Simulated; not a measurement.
According to DFT-r²SCAN with PAW potentials, BaS in the rock salt structure (Fm-3m) relaxes to a = 6.425 Å. Ba has 6 nearest neighbours from 3.21 Å (octahedral); S has 6 nearest neighbours from 3.21 Å (octahedral). Against the elements it lies at -2.43 eV/atom, with no fitted shifts.

It is gapped at this level: 2.58 eV (indirect). The valence maximum lies at Γ and the conduction minimum at X (3 equivalent valleys). The screened hybrid HSE06 puts the gap at 3.14 eV. Gap from r²SCAN with spin–orbit coupling: 2.54 eV. Electrons at the band edge weigh 0.34, 0.34, 1.3 mₑ (principal values).

The bulk modulus is 44.5 GPa. The relaxed-ion elastic constants in GPa are C11 = 98.3, C12 = 17.6, C44 = 19.1. The elastic constants imply a Debye temperature near 254 K. Perturbation theory gives ε∞ = 4.38. Letting the ions move raises it to ε0 = 13.1. Born charges are Ba +2.56, S -2.56 e. The phonon dispersion is stable (no imaginary branch). Without the LO–TO term the highest mode at Γ lies at 146 cm⁻¹. Bader charges are Ba +1.47, S -1.47 e.

Measured, for comparison: gap (eV) 3.88 [optical gap; below room temperature; 113 K; as given in M J Lucero, T M Henderson, G E Scuseria, Journal of Physics Condensed Matter (2012), arXiv:1111.4515] against 2.58 (2.54 with spin–orbit coupling); HSE06 3.14; a (Å) 6.389 [room temperature; as given in M J Lucero, T M Henderson, G E Scuseria, Journal of Physics Condensed Matter (2012), arXiv:1111.4515] against 6.425; ω_TO (cm⁻¹) 150 [temperature not stated; as given in S. C. Rakesh Roshan, N. Yedukondalu, Rajmohan Muthaiah et al., ACS Applied Energy Materials (2021), arXiv:2110.13857] against 146. The calculation is for a static lattice.

The r²SCAN relaxation kept the symmetry of its start. The references are the lowest solids computed at this level, not always the standard phases. Scalar-relativistic: spin–orbit coupling is off unless named, which matters more the heavier the elements.

Potentials: the later of the program's two PAW sets.
